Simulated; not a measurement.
## CdPd: computed properties

Method: DFT PBE, scalar-relativistic, plane waves, PAW.

Cutoff 420 eV; k points 14×14×12 on the computed 2-atom cell (Γ-centred); Gaussian smearing, width 0.10 eV; no spin polarisation.

The structure is relaxed at this level of theory with its symmetry kept. Whether it is the stable form of this composition wasn't checked.

```cif
data_structure
_symmetry_space_group_name_H-M 'P4/mmm'
_symmetry_Int_Tables_number 123
_cell_length_a 3.0626
_cell_length_b 3.0626
_cell_length_c 3.7227
_cell_angle_alpha 90.000
_cell_angle_beta 90.000
_cell_angle_gamma 90.000
_cell_volume 34.92
loop_
_atom_site_label
_atom_site_type_symbol
_atom_site_symmetry_multiplicity
_atom_site_Wyckoff_symbol
_atom_site_fract_x
_atom_site_fract_y
_atom_site_fract_z
_atom_site_occupancy
Cd1 Cd 1 a 0.00000 0.00000 0.00000 1
Pd1 Pd 1 d 0.50000 0.50000 0.50000 1
```

```json
{
  "Space group": "P4/mmm (No. 123)",
  "Volume per atom": "17.46 Å³",
  "Formation energy from the elements' standard states (uncorrected)": "-0.415 eV/atom",
  "Kohn–Sham band gap": "none (metal)",
  "Density of states at the Fermi level": "0.50 states/eV per cell",
  "Bulk modulus": "112 GPa",
  "Its pressure derivative": "5.5",
  "Bader charges (e)": "Cd (1 in the cell) 0.37, Pd (1 in the cell) -0.37"
}
```

Timing: 11 of the runs behind this took 4.8 to 58 s of wall time each (median 19 s), on one thread of Arm Neoverse V2 (where recorded). Of these: PBE fixed-volume relaxation (7 runs), 18 to 27 s each; PBE single point, 32 s; PBE cell relaxation, 58 s. Each time covers all that its run computed. Some hosts were shared, so the times are rough. The program was a development build.
